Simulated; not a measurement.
PBE against other levels and measurement: bcc K

Programs: an electronic-structure code.

```
property                           PBE    LDA  PBEsol  HSE06     reference  PBE less reference
-------------------------------  -----  -----  ------  -----  ------------  ------------------
lattice constant a (Å)           5.284  5.044   5.215  5.331         5.212             +1.38 %
bulk modulus B0 (GPa)             3.58   4.48    3.72   3.47          3.75              -4.5 %
cohesive energy (eV/atom)         0.87   1.02    0.93   0.84  0.94 ± 0.008       -0.07 eV/atom
elastic constant C11 (GPa)        3.97   4.86    4.11      –             –                   –
elastic constant C44 (GPa)        2.77   3.27    2.93      –             –                   –
polycrystal shear modulus (GPa)   1.18   1.38    1.26      –             –                   –
```

PBE is well off the measurement for the lattice constant a (+1.38 %, at least halved by PBEsol). It does well for the bulk modulus (-4.5 %). In between: cohesive energy (-0.07 eV/atom).

Called good within 0.30 % for the lattice constant a, 5.0 % for the bulk modulus, 0.10 eV/atom for the cohesive energy (and 5 % of it).

Called well off beyond 0.62 % for the lattice constant a, 12.5 % for the bulk modulus, 0.25 eV/atom for the cohesive energy (bounds picked here from the quality of each reference).

Free atoms are spin-polarised, in the lowest state found; at levels without +SOC their spin–orbit coupling is left out.

Differences are worked out from the printed values.

The references are measured values: lattice constant a corrected to a static lattice, bulk modulus corrected to a static lattice, cohesive energy corrected to a static lattice.

Unless a row names a cell, each level is at its own relaxed cell.

Caveats: hybrids on metals are sensitive to the k mesh (HSE06). The program's density-functional and Hartree–Fock values are scalar-relativistic unless marked +SOC, with PAW data made under PBE.

References as tabulated in Csonka et al. (2009), arXiv:0903.4037; Levämäki et al. (2014), arXiv:1402.3671.
